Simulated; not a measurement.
**SiNHF (quartet): PBE, r2SCAN, PBE0, B3LYP, wB97M-V over vertical spin and charge gaps, cc-pVDZ**

How well do these functionals follow the top wave-function level for SiNHF (quartet) over vertical spin and charge gaps?

Computed with an electronic-structure code, Gaussian basis. Level: cc-pVDZ, all electrons in the functionals.

The runs, in order: PBE, r2SCAN, PBE0, B3LYP, wB97M-V, at charge 0, quartet; charge 0, doublet; charge 0, sextet; charge 1, triplet; charge 1, quintet.

7 further runs of the same task are left out: 2 for a known fault of the program, 5 set aside as unsound or not needed.

## 1. What is computed

The geometry is a PBE0/def2-TZVP stationary point (not a proven minimum).

4 atoms, charge 0, spin multiplicity 4.

Atoms are counted from 1 here; the program's logs count them from 0.

Bond lengths: F1–Si3 1.600 Å, N2–Si3 1.831 Å, Si3–H4 1.500 Å. Angles: F1–Si3–N2 105.3°, F1–Si3–H4 106.8°, N2–Si3–H4 106.4°.

Geometry (Å):

| atom | x (Å) | y (Å) | z (Å) |
| --- | --- | --- | --- |
| F1 | 0.07284 | -0.48048 | 1.19136 |
| N2 | 0.07820 | -0.50438 | -1.53877 |
| Si3 | -0.12549 | 0.52375 | -0.03798 |
| H4 | 1.03703 | 1.47153 | -0.01414 |

No dispersion term is added; wB97M-V holds VV10 nonlocal correlation. B3LYP takes the VWN-RPA correlation.

The geometry shown and the zero of energy belong to the point charge 0, quartet. The yardstick, UCCSDT(Q), and other wave-function levels (R restricted, U unrestricted, valence and pair active spaces) come from earlier runs.

## 2. PBE, charge 0, quartet

Contents of in.yaml:

```yaml
crystal:
  periodic: [false, false, false]
  atoms:
    - {symbol: F, position_ang: [0.072839, -0.480480, 1.191357]}
    - {symbol: N, position_ang: [0.078200, -0.504380, -1.538768]}
    - {symbol: Si, position_ang: [-0.125489, 0.523752, -0.037976]}
    - {symbol: H, position_ang: [1.037026, 1.471534, -0.014144]}
basis:
  gaussian: {orbitals: cc-pVDZ}
magnetization: {spin_polarized: true, initial_magnetization: 3}
hamiltonian: {xc: {name: PBE}}
output: {orbitals: {seedname: orbitals}}
```

Command:

```console
dft run in.yaml --threads 1 --pin off --events-out ev --progress --plain --max-ram 2560MiB --backend cpu
```

Output, cut to the lines that bear on the results:

```text
Functional definition: PBE
  name "PBE"
  cite "Perdew, Burke & Ernzerhof, Phys. Rev. Lett. 77, 3865 (1996) doi:10.1103/PhysRevLett.77.3865"
  parent pbe
[...]
630 factors; their error is unknown
[...]
mean field -12088.80344658 eV, -444.2553325764 hartree, gradient 3.9e-5 eV, S^2 3.754719; 0 other end points of the search recorded, 0 dependent functions left out
reference -12088.80347269 eV, -444.2553335360 hartree; 17, 14 occupied and 34, 37 virtual orbitals, 630 factors
Total energy: -12088.80347269 eV, -444.2553335360 hartree
```

Run time: 0.89 s. Hardware: 1 thread of AMD EPYC 7R13, shared host.

From the report: ⟨S²⟩ of the determinant 3.755 (pure quartet: 3.75).

## 3. PBE, charge 0, doublet

Changes to in.yaml since step 2:

```diff
@@ -9,3 +9,3 @@
   gaussian: {orbitals: cc-pVDZ}
-magnetization: {spin_polarized: true, initial_magnetization: 3}
+magnetization: {spin_polarized: true, initial_magnetization: 1}
 hamiltonian: {xc: {name: PBE}}
```

The command is unchanged.

Output, cut to the lines that bear on the results:

```text
Functional definition: PBE
  name "PBE"
  cite "Perdew, Burke & Ernzerhof, Phys. Rev. Lett. 77, 3865 (1996) doi:10.1103/PhysRevLett.77.3865"
  parent pbe
[...]
630 factors; their error is unknown
[...]
mean field -12089.52486085 eV, -444.2818440620 hartree, gradient 5.0e-5 eV, S^2 1.146162; 4 other end points of the search recorded, 0 dependent functions left out
reference -12089.52488579 eV, -444.2818449784 hartree; 16, 15 occupied and 35, 36 virtual orbitals, 630 factors
Total energy: -12089.52488579 eV, -444.2818449784 hartree
```

Run time: 1.5 s. Hardware: 1 thread of AMD EPYC 7R13, shared host.

From the report: ⟨S²⟩ of the determinant 1.146 (pure doublet: 0.75).

From charge 0, quartet: -16.6 kcal/mol.

## 4. PBE, charge 0, sextet

Changes to in.yaml since step 3:

```diff
@@ -9,3 +9,3 @@
   gaussian: {orbitals: cc-pVDZ}
-magnetization: {spin_polarized: true, initial_magnetization: 1}
+magnetization: {spin_polarized: true, initial_magnetization: 5}
 hamiltonian: {xc: {name: PBE}}
```

Same command.

Output, cut to the lines that bear on the results:

```text
Functional definition: PBE
  name "PBE"
  cite "Perdew, Burke & Ernzerhof, Phys. Rev. Lett. 77, 3865 (1996) doi:10.1103/PhysRevLett.77.3865"
  parent pbe
[...]
630 factors; their error is unknown
[...]
mean field -12081.74211265 eV, -443.9958333409 hartree, gradient 8.9e-6 eV, S^2 8.755285; 6 other end points of the search recorded, 0 dependent functions left out
reference -12081.74214461 eV, -443.9958345155 hartree; 18, 13 occupied and 33, 38 virtual orbitals, 630 factors
Total energy: -12081.74214461 eV, -443.9958345155 hartree
```

It took 2.1 s on 1 thread of AMD EPYC 7R13, shared host.

From the report: ⟨S²⟩ of the determinant 8.755 (pure sextet: 8.75).

From charge 0, quartet: +162.8 kcal/mol.

## 5. PBE, charge 1, triplet

Changes to in.yaml since step 4:

```diff
@@ -9,3 +9,4 @@
   gaussian: {orbitals: cc-pVDZ}
-magnetization: {spin_polarized: true, initial_magnetization: 5}
+total_charge: 1
+magnetization: {spin_polarized: true, initial_magnetization: 2}
 hamiltonian: {xc: {name: PBE}}
```

The command is unchanged.

Output, cut to the lines that bear on the results:

```text
Functional definition: PBE
  name "PBE"
  cite "Perdew, Burke & Ernzerhof, Phys. Rev. Lett. 77, 3865 (1996) doi:10.1103/PhysRevLett.77.3865"
  parent pbe
[...]
630 factors; their error is unknown
[...]
mean field -12079.95325143 eV, -443.9300939037 hartree, gradient 2.0e-5 eV, S^2 2.028737; 1 other end points of the search recorded, 0 dependent functions left out
reference -12079.95327556 eV, -443.9300947903 hartree; 16, 14 occupied and 35, 37 virtual orbitals, 630 factors
Total energy: -12079.95327556 eV, -443.9300947903 hartree
```

Run time: 1 s. Hardware: 1 thread of AMD EPYC 7R13, shared host.

From the report: ⟨S²⟩ of the determinant 2.029 (pure triplet: 2.00).

From charge 0, quartet: +204.1 kcal/mol.

## 6. PBE, charge 1, quintet

Changes to in.yaml since step 5:

```diff
@@ -10,3 +10,3 @@
 total_charge: 1
-magnetization: {spin_polarized: true, initial_magnetization: 2}
+magnetization: {spin_polarized: true, initial_magnetization: 4}
 hamiltonian: {xc: {name: PBE}}
```

Launched as before.

Output, cut to the lines that bear on the results:

```text
Functional definition: PBE
  name "PBE"
  cite "Perdew, Burke & Ernzerhof, Phys. Rev. Lett. 77, 3865 (1996) doi:10.1103/PhysRevLett.77.3865"
  parent pbe
[...]
630 factors; their error is unknown
[...]
mean field -12077.71042388 eV, -443.8476715113 hartree, gradient 3.1e-5 eV, S^2 6.006028; 0 other end points of the search recorded, 0 dependent functions left out
reference -12077.71044835 eV, -443.8476724108 hartree; 17, 13 occupied and 34, 38 virtual orbitals, 630 factors
Total energy: -12077.71044835 eV, -443.8476724108 hartree
```

It took 0.8 s on 1 thread of AMD EPYC 7R13, shared host.

From the report: ⟨S²⟩ of the determinant 6.006 (pure quintet: 6.00).

From charge 0, quartet: +255.8 kcal/mol.

## 7. r2SCAN, charge 0, quartet

Changes to in.yaml since step 6:

```diff
@@ -9,5 +9,4 @@
   gaussian: {orbitals: cc-pVDZ}
-total_charge: 1
-magnetization: {spin_polarized: true, initial_magnetization: 4}
-hamiltonian: {xc: {name: PBE}}
-output: {orbitals: {seedname: orbitals}}
+magnetization: {spin_polarized: true, initial_magnetization: 3}
+hamiltonian: {xc: {name: r2SCAN}}
+output: {forces: true}
```

The command is unchanged.

Output:

```text
Functional definition: r2SCAN
  name "r2SCAN"
  cite "Furness, Kaplan, Ning, Perdew & Sun, J. Phys. Chem. Lett. 11, 8208 (2020) doi:10.1021/acs.jpclett.0c02405"
  cite "Furness, Kaplan, Ning, Perdew & Sun, J. Phys. Chem. Lett. 11, 9248 (2020) doi:10.1021/acs.jpclett.0c03077"
  parent r2scan
  parameter k0 = 0.174
  parameter k1 = 0.065
  parameter a1 = 4.9479
  exchange = r2scan_x(k0 = k0, k1 = k1, a1 = a1)
  correlation = r2scan_c
630 factors; their error is unknown
mean field evaluation 1: about -12092.9606 eV, gradient 2.2e1 eV
mean field evaluation 2: about -12089.2676 eV, gradient 3.9e1 eV
mean field evaluation 4: about -12094.7908 eV, gradient 2.1e0 eV
mean field evaluation 8: about -12094.7947 eV, gradient 4.1e-2 eV
mean field -12094.79473696 eV, -444.4755084368 hartree, gradient 8.0e-5 eV, S^2 3.759543; 0 other end points of the search recorded, 0 dependent functions left out
the calculation of the forces begins
reference -12094.79474532 eV, -444.4755087441 hartree; 17, 14 occupied and 34, 37 virtual orbitals, 630 factors
Total energy: -12094.79474532 eV, -444.4755087441 hartree
Atom 0 at     0.072839    -0.480480     1.191357 Å, force     0.271289    -1.212008     1.459869 eV/Å
Atom 1 at     0.078200    -0.504380    -1.538768 Å, force     0.115570    -0.391598    -0.559295 eV/Å
Atom 2 at    -0.125489     0.523752    -0.037976 Å, force    -0.630265     1.466335    -0.892181 eV/Å
Atom 3 at     1.037026     1.471534    -0.014144 Å, force     0.243407     0.137271    -0.008394 eV/Å
Dipole moment:    -0.102184     0.279302     0.011695 e Å
```

It took 2.4 s on 1 thread of AMD EPYC 7R13, shared host.

From the report: ⟨S²⟩ of the determinant 3.760 (pure quartet: 3.75).

## 8. r2SCAN, charge 0, doublet

Changes to in.yaml since step 7:

```diff
@@ -9,3 +9,3 @@
   gaussian: {orbitals: cc-pVDZ}
-magnetization: {spin_polarized: true, initial_magnetization: 3}
+magnetization: {spin_polarized: true, initial_magnetization: 1}
 hamiltonian: {xc: {name: r2SCAN}}
```

Launched as before.

Output:

```text
Functional definition: r2SCAN
  name "r2SCAN"
  cite "Furness, Kaplan, Ning, Perdew & Sun, J. Phys. Chem. Lett. 11, 8208 (2020) doi:10.1021/acs.jpclett.0c02405"
  cite "Furness, Kaplan, Ning, Perdew & Sun, J. Phys. Chem. Lett. 11, 9248 (2020) doi:10.1021/acs.jpclett.0c03077"
  parent r2scan
  parameter k0 = 0.174
  parameter k1 = 0.065
  parameter a1 = 4.9479
  exchange = r2scan_x(k0 = k0, k1 = k1, a1 = a1)
  correlation = r2scan_c
630 factors; their error is unknown
mean field evaluation 1: about -12087.1117 eV, gradient 3.8e1 eV
mean field evaluation 2: about -12003.6862 eV, gradient 9.9e1 eV
mean field evaluation 4: about -12088.4724 eV, gradient 3.2e1 eV
mean field evaluation 8: about -12095.2109 eV, gradient 1.3e0 eV
mean field evaluation 16: about -12095.3548 eV, gradient 7.7e-4 eV
mean field evaluation 32: about -12095.3548 eV, gradient 2.4e-3 eV
mean field -12095.35477513 eV, -444.4960894602 hartree, gradient 2.0e-5 eV, S^2 1.361311; 5 other end points of the search recorded, 0 dependent functions left out
the calculation of the forces begins
reference -12095.35478333 eV, -444.4960897615 hartree; 16, 15 occupied and 35, 36 virtual orbitals, 630 factors
Total energy: -12095.35478333 eV, -444.4960897615 hartree
Atom 0 at     0.072839    -0.480480     1.191357 Å, force    -0.145880    -0.899667     1.726785 eV/Å
Atom 1 at     0.078200    -0.504380    -1.538768 Å, force    -0.561787     1.083942     1.043931 eV/Å
Atom 2 at    -0.125489     0.523752    -0.037976 Å, force     0.980356    -0.548386    -2.858615 eV/Å
Atom 3 at     1.037026     1.471534    -0.014144 Å, force    -0.272688     0.364110     0.087899 eV/Å
Dipole moment:    -0.094170     0.435508     0.167605 e Å
```

Run time: 7.5 s. Hardware: 1 thread of AMD EPYC 7R13, shared host.

From the report: ⟨S²⟩ of the determinant 1.361 (pure doublet: 0.75). The determinant is far from a pure spin state, so its energy mixes those of several spin states (harmless only where they are near-degenerate, as at dissociation).

From charge 0, quartet: -12.9 kcal/mol.

## 9. r2SCAN, charge 0, sextet

Changes to in.yaml since step 8:

```diff
@@ -9,3 +9,3 @@
   gaussian: {orbitals: cc-pVDZ}
-magnetization: {spin_polarized: true, initial_magnetization: 1}
+magnetization: {spin_polarized: true, initial_magnetization: 5}
 hamiltonian: {xc: {name: r2SCAN}}
```

Launched as before.

Output:

```text
Functional definition: r2SCAN
  name "r2SCAN"
  cite "Furness, Kaplan, Ning, Perdew & Sun, J. Phys. Chem. Lett. 11, 8208 (2020) doi:10.1021/acs.jpclett.0c02405"
  cite "Furness, Kaplan, Ning, Perdew & Sun, J. Phys. Chem. Lett. 11, 9248 (2020) doi:10.1021/acs.jpclett.0c03077"
  parent r2scan
  parameter k0 = 0.174
  parameter k1 = 0.065
  parameter a1 = 4.9479
  exchange = r2scan_x(k0 = k0, k1 = k1, a1 = a1)
  correlation = r2scan_c
630 factors; their error is unknown
mean field evaluation 1: about -12086.1993 eV, gradient 1.8e1 eV
mean field evaluation 2: about -12054.4043 eV, gradient 8.7e1 eV
mean field evaluation 4: about -12087.6766 eV, gradient 2.7e0 eV
mean field evaluation 8: about -12087.7422 eV, gradient 5.2e-2 eV
mean field evaluation 16: about -12087.7210 eV, gradient 1.4e-4 eV
mean field evaluation 32: about -12087.5427 eV, gradient 1.0e0 eV
mean field -12087.72104252 eV, -444.2155549610 hartree, gradient 2.9e-5 eV, S^2 8.760735; 3 other end points of the search recorded, 0 dependent functions left out
the calculation of the forces begins
reference -12087.72105266 eV, -444.2155553336 hartree; 18, 13 occupied and 33, 38 virtual orbitals, 630 factors
Total energy: -12087.72105266 eV, -444.2155553336 hartree
Atom 0 at     0.072839    -0.480480     1.191357 Å, force     0.905111    -3.501477     0.951314 eV/Å
Atom 1 at     0.078200    -0.504380    -1.538768 Å, force     1.199702    -4.168346    -3.022111 eV/Å
Atom 2 at    -0.125489     0.523752    -0.037976 Å, force    -2.912295     7.526678     2.278688 eV/Å
Atom 3 at     1.037026     1.471534    -0.014144 Å, force     0.807482     0.143145    -0.207892 eV/Å
Dipole moment:     0.186891    -0.248309    -0.498905 e Å
```

Run time: 3.3 s. Hardware: 1 thread of AMD EPYC 7R13, shared host.

From the report: ⟨S²⟩ of the determinant 8.761 (pure sextet: 8.75).

From charge 0, quartet: +163.1 kcal/mol.

## 10. r2SCAN, charge 1, triplet

Changes to in.yaml since step 9:

```diff
@@ -9,4 +9,4 @@
   gaussian: {orbitals: cc-pVDZ}
-magnetization: {spin_polarized: true, initial_magnetization: 5}
+total_charge: 1
+magnetization: {spin_polarized: true, initial_magnetization: 2}
 hamiltonian: {xc: {name: r2SCAN}}
-output: {forces: true}
```

The command is unchanged.

Output, cut to the lines that bear on the results:

```text
Functional definition: r2SCAN
  name "r2SCAN"
  cite "Furness, Kaplan, Ning, Perdew & Sun, J. Phys. Chem. Lett. 11, 8208 (2020) doi:10.1021/acs.jpclett.0c02405"
  cite "Furness, Kaplan, Ning, Perdew & Sun, J. Phys. Chem. Lett. 11, 9248 (2020) doi:10.1021/acs.jpclett.0c03077"
  parent r2scan
[...]
630 factors; their error is unknown
[...]
mean field -12085.65569975 eV, -444.1396550143 hartree, gradient 4.1e-5 eV, S^2 2.080662; 2 other end points of the search recorded, 0 dependent functions left out
reference -12085.65570765 eV, -444.1396553046 hartree; 16, 14 occupied and 35, 37 virtual orbitals, 630 factors
Total energy: -12085.65570765 eV, -444.1396553046 hartree
```

It took 2.5 s on 1 thread of AMD EPYC 7R13, shared host.

From the report: ⟨S²⟩ of the determinant 2.081 (pure triplet: 2.00).

From charge 0, quartet: +210.8 kcal/mol.

## 11. r2SCAN, charge 1, quintet

Changes to in.yaml since step 10:

```diff
@@ -10,3 +10,4 @@
 total_charge: 1
-magnetization: {spin_polarized: true, initial_magnetization: 2}
+magnetization: {spin_polarized: true, initial_magnetization: 4}
 hamiltonian: {xc: {name: r2SCAN}}
+output: {forces: true}
```

The command is unchanged.

Output:

```text
Functional definition: r2SCAN
  name "r2SCAN"
  cite "Furness, Kaplan, Ning, Perdew & Sun, J. Phys. Chem. Lett. 11, 8208 (2020) doi:10.1021/acs.jpclett.0c02405"
  cite "Furness, Kaplan, Ning, Perdew & Sun, J. Phys. Chem. Lett. 11, 9248 (2020) doi:10.1021/acs.jpclett.0c03077"
  parent r2scan
  parameter k0 = 0.174
  parameter k1 = 0.065
  parameter a1 = 4.9479
  exchange = r2scan_x(k0 = k0, k1 = k1, a1 = a1)
  correlation = r2scan_c
630 factors; their error is unknown
mean field evaluation 1: about -12074.9248 eV, gradient 5.1e1 eV
mean field evaluation 2: about -11908.6149 eV, gradient 1.8e2 eV
mean field evaluation 4: about -12078.2387 eV, gradient 2.9e1 eV
mean field evaluation 8: about -12083.7347 eV, gradient 1.3e-1 eV
mean field evaluation 16: about -12083.7139 eV, gradient 2.4e-4 eV
mean field -12083.71387173 eV, -444.0682941505 hartree, gradient 4.8e-5 eV, S^2 6.012699; 0 other end points of the search recorded, 0 dependent functions left out
the calculation of the forces begins
reference -12083.71388011 eV, -444.0682944585 hartree; 17, 13 occupied and 34, 38 virtual orbitals, 630 factors
Total energy: -12083.71388011 eV, -444.0682944585 hartree
Atom 0 at     0.072839    -0.480480     1.191357 Å, force     0.236562    -0.825152     0.286283 eV/Å
Atom 1 at     0.078200    -0.504380    -1.538768 Å, force     0.839420    -1.852078    -2.409576 eV/Å
Atom 2 at    -0.125489     0.523752    -0.037976 Å, force    -1.901589     2.485579     2.566540 eV/Å
Atom 3 at     1.037026     1.471534    -0.014144 Å, force     0.825608     0.191651    -0.443247 eV/Å
Dipole moment:     0.062096     0.344756    -0.632487 e Å
```

Wall time 2.4 s (1 thread of AMD EPYC 7R13, shared host).

From the report: ⟨S²⟩ of the determinant 6.013 (pure quintet: 6.00).

From charge 0, quartet: +255.5 kcal/mol.

## 12. PBE0, charge 0, quartet

Changes to in.yaml since step 11:

```diff
@@ -9,5 +9,4 @@
   gaussian: {orbitals: cc-pVDZ}
-total_charge: 1
-magnetization: {spin_polarized: true, initial_magnetization: 4}
-hamiltonian: {xc: {name: r2SCAN}}
-output: {forces: true}
+magnetization: {spin_polarized: true, initial_magnetization: 3}
+hamiltonian: {xc: {name: PBE0}}
+output: {forces: true, orbitals: {seedname: orbitals}}
```

Launched as before.

Output:

```text
Functional definition: PBE0
  name "PBE0"
  cite "Adamo & Barone, J. Chem. Phys. 110, 6158 (1999) doi:10.1063/1.478522"
  cite "Perdew, Burke & Ernzerhof, Phys. Rev. Lett. 77, 3865 (1996) doi:10.1103/PhysRevLett.77.3865"
  parent pbe
  parameter a = 0.25
  parameter kappa = 0.804
  parameter beta = 0.06672455060314922
  exchange = (1 - a)*pbe_x(kappa = kappa, mu = beta*pi^2/3) + a*exact_x
  correlation = pbe_c(beta = beta)
492 factors; integrals over basis functions are off by at most 1.0e-3 eV
mean field evaluation 1: about -12088.0760 eV, gradient 2.1e1 eV
mean field evaluation 2: about -12086.6723 eV, gradient 3.0e1 eV
mean field evaluation 4: about -12089.6453 eV, gradient 1.5e0 eV
mean field evaluation 8: about -12089.7398 eV, gradient 1.2e-1 eV
mean field evaluation 16: about -12089.7400 eV, gradient 6.5e-4 eV
mean field -12089.73996627 eV, -444.2897490405 hartree, gradient 5.8e-5 eV, S^2 3.756704; 0 other end points of the search recorded, 0 dependent functions left out
the calculation of the forces begins
reference -12089.73998574 eV, -444.2897497558 hartree; 17, 14 occupied and 34, 37 virtual orbitals, 492 factors
Total energy: -12089.73998574 eV, -444.2897497558 hartree
Atom 0 at     0.072839    -0.480480     1.191357 Å, force     0.237024    -1.145453     1.412436 eV/Å
Atom 1 at     0.078200    -0.504380    -1.538768 Å, force     0.075694    -0.342817    -0.508958 eV/Å
Atom 2 at    -0.125489     0.523752    -0.037976 Å, force    -0.520285     1.335260    -0.908876 eV/Å
Atom 3 at     1.037026     1.471534    -0.014144 Å, force     0.207568     0.153010     0.005398 eV/Å
Dipole moment:    -0.101841     0.296479     0.003443 e Å
```

Wall time 1.6 s (1 thread of AMD EPYC 7R13, shared host).

From the report: ⟨S²⟩ of the determinant 3.757 (pure quartet: 3.75).

## 13. PBE0, charge 0, doublet

Changes to in.yaml since step 12:

```diff
@@ -9,3 +9,3 @@
   gaussian: {orbitals: cc-pVDZ}
-magnetization: {spin_polarized: true, initial_magnetization: 3}
+magnetization: {spin_polarized: true, initial_magnetization: 1}
 hamiltonian: {xc: {name: PBE0}}
```

Same command.

Output:

```text
Functional definition: PBE0
  name "PBE0"
  cite "Adamo & Barone, J. Chem. Phys. 110, 6158 (1999) doi:10.1063/1.478522"
  cite "Perdew, Burke & Ernzerhof, Phys. Rev. Lett. 77, 3865 (1996) doi:10.1103/PhysRevLett.77.3865"
  parent pbe
  parameter a = 0.25
  parameter kappa = 0.804
  parameter beta = 0.06672455060314922
  exchange = (1 - a)*pbe_x(kappa = kappa, mu = beta*pi^2/3) + a*exact_x
  correlation = pbe_c(beta = beta)
492 factors; integrals over basis functions are off by at most 1.0e-3 eV
mean field evaluation 1: about -12083.1675 eV, gradient 3.5e1 eV
mean field evaluation 2: about -12039.9404 eV, gradient 8.2e1 eV
mean field evaluation 4: about -12088.4504 eV, gradient 1.6e1 eV
mean field evaluation 8: about -12089.9203 eV, gradient 1.1e0 eV
mean field evaluation 16: about -12090.2587 eV, gradient 2.4e-3 eV
mean field evaluation 32: about -12090.2586 eV, gradient 2.3e-2 eV
mean field -12090.25865237 eV, -444.3088104030 hartree, gradient 3.7e-5 eV, S^2 1.406566; 4 other end points of the search recorded, 0 dependent functions left out
the calculation of the forces begins
reference -12090.25867125 eV, -444.3088110966 hartree; 16, 15 occupied and 35, 36 virtual orbitals, 492 factors
Total energy: -12090.25867125 eV, -444.3088110966 hartree
Atom 0 at     0.072839    -0.480480     1.191357 Å, force    -0.126475    -0.872158     1.648860 eV/Å
Atom 1 at     0.078200    -0.504380    -1.538768 Å, force    -0.527540     1.047206     1.027625 eV/Å
Atom 2 at    -0.125489     0.523752    -0.037976 Å, force     0.896305    -0.518632    -2.757464 eV/Å
Atom 3 at     1.037026     1.471534    -0.014144 Å, force    -0.242290     0.343584     0.080979 eV/Å
Dipole moment:    -0.087371     0.432469     0.142528 e Å
```

Wall time 3.6 s (1 thread of AMD EPYC 7R13, shared host).

From the report: ⟨S²⟩ of the determinant 1.407 (pure doublet: 0.75). The determinant is far from a pure spin state, so its energy mixes those of several spin states (harmless only where they are near-degenerate, as at dissociation).

From charge 0, quartet: -12.0 kcal/mol.

(Part 1 of 3 ends here.)
